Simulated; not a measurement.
Data sheet: Bi₂Se₃ (DFT)

Bi2Se3:
```xyz
5
Lattice="2.0744 1.1976 9.8267 -2.0744 1.1976 9.8267 0.0000 -2.3953 9.8267" Properties=species:S:1:pos:R:3 pbc="T T T"
Bi     0.0000     0.0000    11.7621
Bi     0.0000     0.0000    17.7179
Se     0.0000     0.0000     0.0000
Se     0.0000     0.0000     6.3417
Se     0.0000     0.0000    23.1383
```

Space group R-3m (No. 166); conventional cell a = b = 4.149 Å, c = 29.480 Å, α = β = 90.00°, γ = 120.00°.

Method: plane-wave PAW r²SCAN+D4. Structure relaxed to zero pressure with the same functional. Other levels are named where they apply.

Cell and energy:

```json
{
 "volume_per_atom": "29.30 Å³",
 "density": "7.42 g/cm³",
 "Formation energy from the elements (no fitted shifts)": "-42 kJ/mol of atoms"
}
```

Electronic structure:

```json
{
  "band_gap": "0.68 eV (direct)",
  "valence_band_maximum": "at Γ",
  "conduction_band_minimum": "at Γ",
  "electron_effective_mass": "0.11, 0.11, 0.56 mₑ (principal values)",
  "hole_effective_mass": "0.30, 0.30, 0.44 mₑ (principal values)",
  "HSE06 gap on the r²SCAN+D4 cell": "0.85 eV",
  "Gap with spin–orbit coupling": "0.03 eV"
}
```

Mechanics:

```json
{
 "Bulk modulus (Birch–Murnaghan fit)": "25.6 GPa",
 "Pressure derivative B′": "13.3",
 "Elastic constants (relaxed ions, GPa)": "C11 = 83.4, C12 = 23.8, C13 = 17.1, C14 = -8.2, C33 = 31.6, C44 = 16.1",
 "mechanical_stability": "stable (all eigenvalues of C positive)",
 "hill_bulk_and_shear_moduli": "31.2 and 19.3 GPa",
 "Young's modulus": "48.0 GPa",
 "Poisson's ratio": "0.24",
 "debye_temperature_from_the_elastic_constants": "173 K"
}
```

Charges:

```json
{
 "bader_charges": "Bi +1.11, Se -0.90 to -0.66 e"
}
```

Measured values beside these (the calculation is for a static lattice, so differences also hold thermal and zero-point effects unless the basis says static lattice):

| quantity | measured | r²SCAN+D4 | basis and source |
|---|---|---|---|
| gap (eV) | 0.30 | 0.68 (0.03 with spin–orbit coupling); HSE06 0.85 | temperature not stated; as given in Sudong Park, Byungki Ryu, Journal of the Korean Physical Society (2016), arXiv:1610.06451 |
| a (Å) | 4.143 | 4.149 | temperature not stated; as given in Xin Luo, Michael B. Sullivan, Su Ying Quek, Physical Review B (2012), arXiv:1308.1523 |
| c (Å) | 28.636 | 29.480 | temperature not stated; as given in Xin Luo, Michael B. Sullivan, Su Ying Quek, Physical Review B (2012), arXiv:1308.1523 |
| ΔH_f (eV/atom) | -0.29 | -0.44 | room temperature; 298 K; as given in Amanda Wang, Ryan Kingsbury, Matthew McDermott et al., Scientific Reports (2021), doi:10.1038/s41598-021-94550-5 |

The r²SCAN+D4 relaxation kept the symmetry of its start. The references are the lowest solids computed at this level, not always the standard phases. Spin–orbit coupling is left out wherever it is not named.

Potentials: the later of the program's two PAW sets.
